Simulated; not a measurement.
System: C2F3N, charge 0, singlet. C2F3N (SMILES N#CC(F)(F)F).
B3LYP-D3(BJ)/def2-TZVP minimum from the program:
```
C
F 1 1.3355
F 1 1.3355 2 108.66
F 1 1.3355 2 108.66 3 118.06
C 1 1.4814 2 110.27 4 120.97
N 5 1.1466 2 147.20 1 -180.00
```

Total energies in hartree. Radicals and triplets start from unrestricted determinants; spin-orbit coupling is neglected. Cores are frozen in correlated methods. No relativity.

```csv
species,HF/cc-pVTZ,CCSD(T)/cc-pVTZ,HF/cc-pVQZ,CCSD(T)/cc-pVQZ,CCSD(T)/cc-pVDZ,CCSDT(Q)/cc-pVDZ
1: C2F3N (SMILES N#CC(F)(F)F),-428.63899,-429.92185,-428.67155,-430.05332,-429.50028,-429.50388
2: C (triplet),-37.69157,-37.78076,-37.69331,-37.78654,-37.76038,-37.76071
3: F (doublet),-99.40552,-99.62036,-99.41377,-99.65026,-99.52757,-99.52776
4: N (quartet),-54.40069,-54.51471,-54.40372,-54.52482,-54.47850,-54.47866
```

Task: Work out the enthalpy of formation at 298 K (by atomisation, with harmonic B3LYP-D3(BJ) thermal terms and the atoms' measured values of the G2/97 table; no spin-orbit terms) in kcal/mol: take Hartree-Fock from cc-pVQZ, extrapolate the CCSD(T) correlation energy as X^-3 (X = 3, 4), and add CCSDT(Q) - CCSD(T) in cc-pVDZ. The further terms named in the bracket sum to +0.83046 hartree. 1 hartree = 627.51 kcal/mol.

Result: 
Species 1: correlation (64·(-1.38177) - 27·(-1.28286))/37 = -1.45395; step -0.00360; E1 = -428.67155 + (-1.45395) + (-0.00360) = -430.12910
Species 2: correlation (64·(-0.09323) - 27·(-0.08919))/37 = -0.09618; step -0.00033; E2 = -37.69331 + (-0.09618) + (-0.00033) = -37.78982
Species 3: correlation (64·(-0.23649) - 27·(-0.21484))/37 = -0.25229; step -0.00019; E3 = -99.41377 + (-0.25229) + (-0.00019) = -99.66625
Species 4: correlation (64·(-0.12110) - 27·(-0.11402))/37 = -0.12627; step -0.00016; E4 = -54.40372 + (-0.12627) + (-0.00016) = -54.53015
+1·E1 -2·E2 -3·E3 -1·E4 +0.83046 = -0.19010 hartree = -119.3 kcal/mol. Measured: -118.4 kcal/mol, -495.4 kJ/mol (G2/97 table in ASE (Curtiss et al.)); atomic spin-orbit terms, which the calculations lack, would raise the computed values. The composite differs from it by -0.9 kcal/mol; core, relativistic and spin-orbit terms are not in it.
